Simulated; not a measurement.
# N₂+ (doublet): correlated methods under varied settings, part 2 of 2

Gaussian basis; the settings change from run to run. The steps go on from the part before.

### 9 CASCI(3,2)/6-31G

The input, in.yaml:

```yaml
crystal:
  periodic: [false, false, false]
  atoms:
    - {symbol: N, position_ang: [0.000000, 0.000000, 0.000000]}
    - {symbol: N, position_ang: [0.000000, 0.000000, 1.089486]}
basis:
  gaussian: {orbitals: 6-31G}
total_charge: 1
magnetization: {spin_polarized: false, initial_magnetization: 1}
correlation: {active_space: {window: {electrons: 3, orbitals: 2}, fixed_orbitals: true}}
```

Command:

```bash
dft run in.yaml --threads 1 --pin off --events-out ev --progress --plain --max-ram 2176MiB
```

Log:

```text
Functional definition: HF
  name "HF"
  cite "Fock, Z. Phys. 61, 126 (1930) doi:10.1007/BF01340294"
  parent pbe
  exchange = exact_x
  correlation = 0
268 factors; integrals over basis functions are off by at most 1.3e-4 eV
mean field evaluation 1: about -2946.3593 eV, gradient 5.3e0 eV
mean field evaluation 2: about -2946.3776 eV, gradient 5.4e0 eV
mean field evaluation 4: about -2946.4555 eV, gradient 1.3e-1 eV
mean field evaluation 8: about -2946.4555 eV, gradient 2.7e-2 eV
mean field evaluation 16: about -2946.4555 eV, gradient 7.9e-6 eV
mean field evaluation 32: about -2946.4909 eV, gradient 1.5e-1 eV
mean field evaluation 64: about -2946.4554 eV, gradient 9.2e-2 eV
mean field -2946.67426238 eV, -108.2882818149 hartree, gradient 1.3e-6 eV, S^2 0.750000; 9 other end points of the search recorded, 0 dependent functions left out
reference -2946.67426238 eV, -108.2882818149 hartree; 7, 6 occupied and 11, 12 virtual orbitals, 268 factors
state -2946.67426238 eV, -108.2882818149 hartree
WARN: the results are in doubt because the space or a class takes a part of the degenerate orbitals at -28.5100 eV
Total energy: -2946.67426238 eV, -108.2882818149 hartree
In doubt: the space or a class takes a part of the degenerate orbitals at -28.5100 eV
```

It took 0.15 s on 1 thread of Intel Xeon 6975P-C, shared host.

From the report: 1 determinant; active occupations 2.00, 1.00. With so small a space the active step adds no correlation: the energy is the mean field's. The program marks this result as in doubt; its last lines say why.

### 10 CCSD(T) on UHF/cc-pVDZ

The input, in.yaml:

```yaml
crystal:
  periodic: [false, false, false]
  atoms:
    - {symbol: N, position_ang: [0.000000, 0.000000, 0.000000]}
    - {symbol: N, position_ang: [0.000000, 0.000000, 1.089486]}
basis:
  gaussian: {orbitals: cc-pVDZ}
total_charge: 1
magnetization: {spin_polarized: true, initial_magnetization: 1}
correlation: {method: ccsd_t, electrons: valence}
scf: {lower_state_search: light}
output: {forces: true}
```

Launched as before.

Log:

```text
Functional definition: HF
  name "HF"
  cite "Fock, Z. Phys. 61, 126 (1930) doi:10.1007/BF01340294"
  parent pbe
  exchange = exact_x
  correlation = 0
274 factors; integrals over basis functions are off by at most 7.4e-4 eV
mean field evaluation 1: about -2948.7731 eV, gradient 8.4e0 eV
mean field evaluation 2: about -2948.7774 eV, gradient 8.4e0 eV
mean field evaluation 4: about -2949.1807 eV, gradient 6.6e-1 eV
mean field evaluation 8: about -2949.1838 eV, gradient 2.0e-6 eV
mean field evaluation 16: about -2949.6519 eV, gradient 3.5e-2 eV
mean field evaluation 32: about -2949.1765 eV, gradient 6.6e-1 eV
mean field evaluation 64: about -2948.1780 eV, gradient 1.2e1 eV
mean field evaluation 96: about -2949.4551 eV, gradient 2.2e-6 eV
mean field evaluation 128: about -2942.0957 eV, gradient 2.3e-2 eV
mean field evaluation 160: about -2949.4551 eV, gradient 5.6e-3 eV
mean field evaluation 192: about -2949.4695 eV, gradient 1.2e-4 eV
mean field -2949.65223484 eV, -108.3977202843 hartree, gradient 9.2e-7 eV, S^2 1.106382; 11 other end points of the search recorded, 0 dependent functions left out
determinant -2949.65223484 eV, -108.3977202843 hartree, with singles and doubles -2957.79994104 eV, -108.6971429643 hartree
determinant -2949.61256824 eV, -108.3962625636 hartree, with singles and doubles -2957.30587043 eV, -108.6789862045 hartree
determinant -2949.46946168 eV, -108.3910034946 hartree, with singles and doubles -2957.80126570 eV, -108.6971916446 hartree
determinant -2949.45509268 eV, -108.3904754437 hartree, with singles and doubles -2956.55684041 eV, -108.6514598589 hartree
determinant -2949.18375045 eV, -108.3805038005 hartree, with singles and doubles -2957.92813148 eV, -108.7018538762 hartree
determinant -2949.65223484 eV, -108.3977202843 hartree, with singles and doubles -2957.90499300 eV, -108.7010035529 hartree
determinant -2949.46946168 eV, -108.3910034946 hartree, with singles and doubles -2957.92642232 eV, -108.7017910657 hartree
determinant -2949.18375045 eV, -108.3805038005 hartree, with singles and doubles -2957.92934663 eV, -108.7018985320 hartree
2 core orbitals not correlated: weight in the atoms' cores, before any rotation towards them, 1.000 or more for the frozen orbitals, at most 0.000 for the correlated occupied ones
reference -2949.18375045 eV, -108.3805038005 hartree; 5, 4 occupied and 21, 22 virtual orbitals, 274 factors
second order -8.92467641 eV of doubles, -0.00000000 eV of singles
cycle   1  -8.11909577 eV  change    6.0e-1 eV  update   1.0e-1
cycle   2  -8.60020560 eV  change   -4.8e-1 eV  update   3.6e-2
cycle   3  -8.72680612 eV  change   -1.3e-1 eV  update   1.7e-2
cycle   4  -8.74796492 eV  change   -2.1e-2 eV  update   5.2e-3
cycle   5  -8.74438136 eV  change    3.6e-3 eV  update   1.2e-3
cycle   6  -8.74565560 eV  change   -1.3e-3 eV  update   2.7e-4
cycle   7  -8.74567056 eV  change   -1.5e-5 eV  update   9.3e-5
cycle   8  -8.74556056 eV  change    1.1e-4 eV  update   3.9e-5
cycle   9  -8.74560448 eV  change   -4.4e-5 eV  update   1.3e-5
cycle  10  -8.74559615 eV  change    8.3e-6 eV  update   4.4e-6
cycle  11  -8.74559677 eV  change   -6.2e-7 eV  update   1.3e-6
cycle  12  -8.74559780 eV  change   -1.0e-6 eV  update   3.5e-7
perturbative correction -0.44488004 eV, -0.0163490400 hartree
WARN: these amplitudes may be one of several solutions (largest doubles amplitude 0.11, level shift 0.78 eV)
the calculation of the forces begins
Total energy: -2958.37422829 eV, -108.7182476316 hartree
Atom 0 at     0.000000     0.000000     0.000000 Å, force    -0.000000    -0.000000    -7.024665 eV/Å
Atom 1 at     0.000000     0.000000     1.089486 Å, force    -0.000000     0.000000     7.024665 eV/Å
Dipole moment:     0.000000    -0.000000    -0.000000 e Å
```

Run time: 1.5 s. Hardware: 1 thread of Intel Xeon 6975P-C, shared host.

From the report: ⟨S²⟩ of the determinant 0.765 (pure doublet: 0.75); correlation -9.1905 eV; T1 0.020; largest double amplitude 0.11. The report flags that the cluster equations may have other roots.

### 11 All runs side by side

Where basis and cores are those of an earlier FCI/6-31G run (-2954.0318 eV), and the state is the same kind, the miss against it is given. † marks a result that the program doubts.

| level | correlated | functions | energy (eV) | from FCI (meV) | time |
| --- | --- | --- | --- | --- | --- |
| CCSDT(Q) on UHF/6-31G | outside noble gas | 18 | -2954.0051 | 26.7 | 8 s |
| CISD/6-31G | outside noble gas | 18 | -2952.9238 | 1108.0 | 0.63 s |
| CCSD(T) on UHF/def2-SVP † | valence | 28 | -2955.5104 |  | 1.4 s |
| BCCD/6-31G (on r2SCAN orbitals) † | all | 18 | -2953.6575 |  | 1.3 s |
| CISD/6-31G | all | 18 | -2952.9712 |  | 0.51 s |
| NEVPT2(9,6)/6-31G | valence | 18 | -2953.2698 |  | 0.45 s |
| BCCD on ROHF/6-31G † | outside noble gas | 18 | -2953.6035 | 428.3 | 0.48 s |
| CASCI(3,2)/6-31G † |  | 18 | -2946.6743 | 7357.5 | 0.15 s |
| CCSD(T) on UHF/cc-pVDZ † | valence | 28 | -2958.3742 |  | 1.5 s |

### 12 What came out

What follows sums up all 2 parts.

| quantity | value |
| --- | --- |
| runs | 9 |
| quickest | CASCI(3,2)/6-31G †, 0.15 s |
| slowest | CCSDT(Q) on UHF/6-31G, 8 s |

**Reading.** Total energies in different bases, with other cores or another treatment of relativity can't be set against each other. CCSDT(Q) on UHF/6-31G took 54 times as long as CASCI(3,2)/6-31G †; the jobs differ in more than the method. Among the correlated runs with a miss given, it spans +27 to +1108 meV. Hartree-Fock, CASSCF and CASCI lack dynamic correlation by design.
